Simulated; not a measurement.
# C₂N₂S: single points with varied inputs

Aim: run C₂N₂S under a spread of inputs, and see what each costs and gives.

Program: an electronic-structure code, Gaussian basis. Level of theory: the settings change from run to run. These are calculated values, not measurements.

**1. The molecule**

The structure was relaxed beforehand with PBE0-D4 in a triple-zeta def2 set.

SMILES `N#CSC#N`, 5 atoms, charge 0, spin multiplicity 1.

Atoms are counted from 1 here; the program's logs count them from 0.

Bond lengths: N1–C2 1.153 Å, C2–S3 1.690 Å, S3–C4 1.690 Å, C4–N5 1.153 Å. Angles: N1–C2–S3 175.2°, C2–S3–C4 99.1°, S3–C4–N5 175.2°.

Geometry (Å):

```xyz
5
C2N2S
N     0.8623   -1.3620    1.6510
C     0.7430   -0.8406    0.6296
S     0.6821   -0.1467   -0.9101
C    -0.6838    0.8278   -0.7087
N    -1.6035    1.5214   -0.6619
```

**2. revPBE0/aug-pcseg-2**

This run has atoms shaken by 0.15 Å, finite nuclei.

Contents of in.yaml:

```yaml
crystal:
  periodic: [false, false, false]
  atoms:
    - {symbol: N, position_ang: [0.921559, -1.469743, 1.730692]}
    - {symbol: C, position_ang: [0.792417, -0.687332, 0.471033]}
    - {symbol: S, position_ang: [0.707499, -0.260209, -0.830564]}
    - {symbol: C, position_ang: [-0.511144, 0.918607, -0.628176]}
    - {symbol: N, position_ang: [-1.598681, 1.568921, -0.590030]}
basis:
  gaussian: {orbitals: aug-pcseg-2, nuclear_model: gaussian}
hamiltonian: {xc: {name: revPBE0}}
```

Command:

```
dft run in.yaml --threads 2 --pin off --events-out ev --progress --plain --max-ram 32768MiB --backend cpu
```

Output:

```text
Functional definition: revPBE0
  name "revPBE0"
  cite "Zhang & Yang, Phys. Rev. Lett. 80, 890 (1998) doi:10.1103/PhysRevLett.80.890"
  cite "Adamo & Barone, J. Chem. Phys. 110, 6158 (1999) doi:10.1063/1.478522"
  cite "Perdew, Burke & Ernzerhof, Phys. Rev. Lett. 77, 3865 (1996) doi:10.1103/PhysRevLett.77.3865"
  parameter a = 0.25
  parameter kappa = 1.245
  parameter beta = 0.06672455060314922
  exchange = (1 - a)*pbe_x(kappa = kappa, mu = beta*pi^2/3) + a*exact_x
  correlation = pbe_c(beta = beta)
1095 factors; their error is unknown
mean field evaluation 1: about -15870.8150 eV, gradient 5.8e1 eV
mean field evaluation 2: about -15809.8628 eV, gradient 1.6e2 eV
mean field evaluation 4: about -15877.1267 eV, gradient 2.7e1 eV
mean field evaluation 8: about -15878.7705 eV, gradient 6.9e-1 eV
mean field evaluation 16: about -15878.8193 eV, gradient 6.2e-4 eV
mean field -15878.81927059 eV, -583.5358451439 hartree, gradient 1.6e-5 eV, S^2 0.000000; 0 other end points of the search recorded, 0 dependent functions left out
reference -15878.81932964 eV, -583.5358473140 hartree; 21, 21 occupied and 213, 213 virtual orbitals, 1095 factors
Total energy: -15878.81932964 eV, -583.5358473140 hartree
```

It took 3 s on 2 threads of AMD EPYC 7R13, shared host; peak memory 0.43 GiB.

**3. wB97M-V/def2-TZVPP**

Options: unrestricted orbitals.

Contents of in.yaml:

```yaml
crystal:
  periodic: [false, false, false]
  atoms:
    - {symbol: N, position_ang: [0.862270, -1.362000, 1.650960]}
    - {symbol: C, position_ang: [0.743008, -0.840592, 0.629623]}
    - {symbol: S, position_ang: [0.682056, -0.146700, -0.910064]}
    - {symbol: C, position_ang: [-0.683791, 0.827844, -0.708653]}
    - {symbol: N, position_ang: [-1.603543, 1.521448, -0.661875]}
basis:
  gaussian: {orbitals: def2-TZVPP}
magnetization: {spin_polarized: true, initial_magnetization: 0}
hamiltonian: {xc: {name: wB97M-V}}
```

The command is unchanged.

Output:

```text
Functional definition: wB97M-V
  name "wB97M-V"
  cite "Mardirossian & Head-Gordon, J. Chem. Phys. 144, 214110 (2016) doi:10.1063/1.4952647"
  cite "Becke, J. Chem. Phys. 107, 8554 (1997) doi:10.1063/1.475007"
  cite "Vydrov & Van Voorhis, J. Chem. Phys. 133, 244103 (2010) doi:10.1063/1.3521275"
  # Of w^i u^j: cxij and so on, Table III.
  parameter omega = 0.3/bohr
  parameter cx = 0.15
  parameter cx01 = 1.007
  parameter cx10 = 0.259
  parameter css00 = 0.443
  parameter css04 = -1.437
  parameter css10 = -4.535
  parameter css20 = -3.390
  parameter css43 = 4.278
  parameter cos00 = 1.000
  parameter cos10 = 1.358
  parameter cos20 = 2.924
  parameter cos21 = -8.812
  parameter cos60 = -1.390
  parameter cos61 = 9.142
  parameter b = 6.0
  parameter c = 0.01
  gx(w, u) = 1 - cx + cx01*u + cx10*w
  gss(w, u) = css00 + css04*u^4 + css10*w + css20*w^2 + css43*w^4*u^3
  gos(w, u) = cos00 + cos10*w + (cos20 + cos21*u)*w^2 + (cos60 + cos61*u)*w^6
  exchange = spin_sum(e_x_unif_sr(omega)*gx(b97_w, b97_u_x)) + cx*exact_x_sr(omega) + exact_x_lr(omega)
  correlation = spin_sum(e_c_pw_mod_same_spin*gss(b97_w, b97_u_same))
      + integral(e_c_pw_mod_opposite_spin*gos(b97_w_opposite, b97_u_opposite)) + vv10(b, c)
961 factors; their error is unknown
181 factors; integrals over basis functions are off by at most 1.8e-5 eV
mean field evaluation 1: about -15878.3904 eV, gradient 4.7e1 eV
mean field evaluation 2: about -15864.2550 eV, gradient 7.5e1 eV
mean field evaluation 4: about -15887.5752 eV, gradient 2.9e0 eV
mean field evaluation 8: about -15887.6174 eV, gradient 2.5e-2 eV
mean field evaluation 16: about -15887.6302 eV, gradient 1.5e-4 eV
mean field -15887.63018204 eV, -583.8596401676 hartree, gradient 7.1e-5 eV, S^2 0.000000; 0 other end points of the search recorded, 0 dependent functions left out
reference -15887.63021838 eV, -583.8596415030 hartree; 21, 21 occupied and 145, 145 virtual orbitals, 961 factors
Total energy: -15887.63021838 eV, -583.8596415030 hartree
```

Wall time 7 s (2 threads of AMD EPYC 7R13, shared host); peak memory 0.59 GiB.

⟨S²⟩ 0.000.

**4. B97/cc-pVTZ**

This run has charge +1, multiplicity 2, coordinates scaled by 0.96, finite nuclei, a point charge of 1.00 e beside it.

Contents of in.yaml:

```yaml
crystal:
  periodic: [false, false, false]
  atoms:
    - {symbol: N, position_ang: [0.827779, -1.307520, 1.584921]}
    - {symbol: C, position_ang: [0.713287, -0.806969, 0.604438]}
    - {symbol: S, position_ang: [0.654774, -0.140832, -0.873662]}
    - {symbol: C, position_ang: [-0.656439, 0.794731, -0.680307]}
    - {symbol: N, position_ang: [-1.539401, 1.460591, -0.635400]}
basis:
  gaussian: {orbitals: cc-pVTZ, nuclear_model: gaussian, point_charges: [{charge: 1.00, position_ang: [4.780, -0.354, 0.583]}]}
total_charge: 1
magnetization: {spin_polarized: true, initial_magnetization: 1}
hamiltonian: {xc: {name: B97}}
```

The command is unchanged.

Output:

```text
Functional definition: B97
  name "B97"
  cite "Becke, J. Chem. Phys. 107, 8554 (1997) doi:10.1063/1.475007"
  parameter cx = 0.1943
  parameter cx0 = 0.8094
  parameter cx1 = 0.5073
  parameter cx2 = 0.7481
  parameter css0 = 0.1737
  parameter css1 = 2.3487
  parameter css2 = -2.4868
  parameter cos0 = 0.9454
  parameter cos1 = 0.7471
  parameter cos2 = -4.5961
  exchange = spin_sum(e_x_unif_s*poly(b97_u_x, cx0, cx1, cx2)) + cx*exact_x
  correlation = spin_sum(e_c_pw_same_spin*poly(b97_u_same, css0, css1, css2))
      + integral(e_c_pw_opposite_spin*poly(b97_u_opposite, cos0, cos1, cos2))
962 factors; their error is unknown
mean field evaluation 1: about -15855.8403 eV, gradient 6.0e1 eV
mean field evaluation 2: about -15707.0680 eV, gradient 1.8e2 eV
mean field evaluation 4: about -15869.5996 eV, gradient 2.0e1 eV
mean field evaluation 8: about -15871.2402 eV, gradient 1.4e-1 eV
mean field evaluation 16: about -15871.2456 eV, gradient 3.5e-3 eV
mean field -15871.24556477 eV, -583.2575165887 hartree, gradient 4.1e-5 eV, S^2 0.764380; 0 other end points of the search recorded, 0 dependent functions left out
reference -15871.24558183 eV, -583.2575172156 hartree; 21, 20 occupied and 133, 134 virtual orbitals, 962 factors
Total energy: -15871.24558183 eV, -583.2575172156 hartree
```

Wall time 6 s (2 threads of AMD EPYC 7R13, shared host); peak memory 0.48 GiB.

⟨S²⟩ 0.764.

**5. HSE06/6-31G***

Options: charge -1, multiplicity 2, D3(BJ) dispersion.

Contents of in.yaml:

```yaml
crystal:
  periodic: [false, false, false]
  atoms:
    - {symbol: N, position_ang: [0.862270, -1.362000, 1.650960]}
    - {symbol: C, position_ang: [0.743008, -0.840592, 0.629623]}
    - {symbol: S, position_ang: [0.682056, -0.146700, -0.910064]}
    - {symbol: C, position_ang: [-0.683791, 0.827844, -0.708653]}
    - {symbol: N, position_ang: [-1.603543, 1.521448, -0.661875]}
basis:
  gaussian: {orbitals: "6-31G*"}
total_charge: -1
magnetization: {spin_polarized: true, initial_magnetization: 1}
hamiltonian: {xc: {name: HSE06}, dispersion: d3bj}
```

The command is unchanged.

Output:

```text
Functional definition: HSE06
  name "HSE06"
  cite "Heyd, Scuseria & Ernzerhof, J. Chem. Phys. 118, 8207 (2003) doi:10.1063/1.1564060"
  cite "Krukau, Vydrov, Izmaylov & Scuseria, J. Chem. Phys. 125, 224106 (2006) doi:10.1063/1.2404663"
  cite "Heyd & Scuseria, J. Chem. Phys. 120, 7274 (2004) doi:10.1063/1.1668634"
  cite "Ernzerhof & Perdew, J. Chem. Phys. 109, 3313 (1998) doi:10.1063/1.476928"
  cite "Perdew, Burke & Ernzerhof, Phys. Rev. Lett. 77, 3865 (1996) doi:10.1103/PhysRevLett.77.3865"
  parent pbe
  parameter a = 0.25
  parameter omega = 0.11/bohr
  # The whole range is PBE's own exchange, as in plane waves. The composition of these papers is wPBEh.
  exchange = pbe_x - a*pbe_x_sr(omega) + a*exact_x_sr(omega)
  correlation = pbe_c
734 factors; integrals over basis functions are off by at most 5.5e-4 eV
62 factors; integrals over basis functions are off by at most 2.7e-7 eV
mean field evaluation 1: about -15867.3397 eV, gradient 4.1e1 eV
mean field evaluation 2: about -15807.5902 eV, gradient 1.2e2 eV
mean field evaluation 4: about -15875.2009 eV, gradient 7.9e0 eV
mean field evaluation 8: about -15875.4967 eV, gradient 5.2e-1 eV
mean field evaluation 16: about -15875.7754 eV, gradient 1.2e-2 eV
mean field evaluation 32: about -15875.7754 eV, gradient 7.3e-6 eV
mean field -15875.77538263 eV, -583.4239843248 hartree, gradient 7.3e-6 eV, S^2 0.754405; 3 other end points of the search recorded, 0 dependent functions left out
reference -15875.77540666 eV, -583.4239852076 hartree; 22, 21 occupied and 57, 58 virtual orbitals, 734 factors
Total energy: -15875.86263390 eV, -583.4271907498 hartree
```

Run time: 2.7 s. Hardware: 2 threads of AMD EPYC 7R13, shared host.

⟨S²⟩ 0.754.

**6. B2GP-PLYP/x2c-TZVPPall**

Options: charge +1, multiplicity 2.

Edit in.yaml of step 5 so:

```diff
@@ -9,5 +9,6 @@
 basis:
-  gaussian: {orbitals: "6-31G*"}
-total_charge: -1
+  gaussian: {orbitals: x2c-TZVPPall}
+total_charge: 1
 magnetization: {spin_polarized: true, initial_magnetization: 1}
-hamiltonian: {xc: {name: HSE06}, dispersion: d3bj}
+hamiltonian: {xc: {name: B2GP-PLYP}}
+output: {forces: true}
```

Launched as before.

Output:

```text
Functional definition: B2GP-PLYP
  name "B2GP-PLYP"
  cite "Karton, Tarnopolsky, Lamère, Schatz & Martin, J. Phys. Chem. A 112, 12868 (2008) doi:10.1021/jp801805p"
  cite "Becke, Phys. Rev. A 38, 3098 (1988) doi:10.1103/PhysRevA.38.3098"
  cite "Lee, Yang & Parr, Phys. Rev. B 37, 785 (1988) doi:10.1103/PhysRevB.37.785"
  parameter a = 0.65
  parameter c = 0.36
  exchange = (1 - a)*b88_x + a*exact_x
  correlation = (1 - c)*lyp_c + c*(mp2_os + mp2_ss)
1048 factors; integrals over basis functions are off by at most 1.1e-3 eV
mean field evaluation 1: about -15879.7208 eV, gradient 4.9e1 eV
mean field evaluation 2: about -15880.1151 eV, gradient 4.9e1 eV
mean field evaluation 4: about -15891.0959 eV, gradient 6.2e0 eV
mean field evaluation 8: about -15891.4211 eV, gradient 1.2e0 eV
mean field evaluation 16: about -15891.4814 eV, gradient 7.4e-2 eV
mean field evaluation 32: about -15891.4817 eV, gradient 9.9e-6 eV
mean field -15891.48170951 eV, -584.0011811914 hartree, gradient 9.9e-6 eV, S^2 0.869881; 1 other end points of the search recorded, 0 dependent functions left out
9 core orbitals not correlated: weight in the atoms' cores, before any rotation towards them, 1.000 or more for the frozen orbitals, at most 0.000 for the correlated occupied ones
reference -15891.48181632 eV, -584.0011851164 hartree; 12, 11 occupied and 145, 146 virtual orbitals, 1048 factors
second order -25.45786936 eV of doubles, -0.00000000 eV of singles
the calculation of the forces begins
Total energy: -15900.64664929 eV, -584.3379865159 hartree
Relativity: scalar
Atom 0 at     0.862270    -1.362000     1.650960 Å, force     0.120088    -0.529593     1.039286 eV/Å
Atom 1 at     0.743008    -0.840592     0.629623 Å, force    -0.117248     0.742793    -1.552176 eV/Å
Atom 2 at     0.682056    -0.146700    -0.910064 Å, force    -0.453814     0.097593     0.605473 eV/Å
Atom 3 at    -0.683791     0.827844    -0.708653 Å, force     1.386710    -1.015822    -0.141574 eV/Å
Atom 4 at    -1.603543     1.521448    -0.661875 Å, force    -0.935736     0.705029     0.048990 eV/Å
Dipole moment:     0.390207    -0.083933    -0.520654 e Å
```

It took 15 s on 2 threads of AMD EPYC 7R13, shared host; peak memory 0.88 GiB.

Largest force 1.725 eV/Å, ⟨S²⟩ 0.870. The spin excess of 0.12 shows a contaminated determinant.

(Continued in part 2 of 2.)
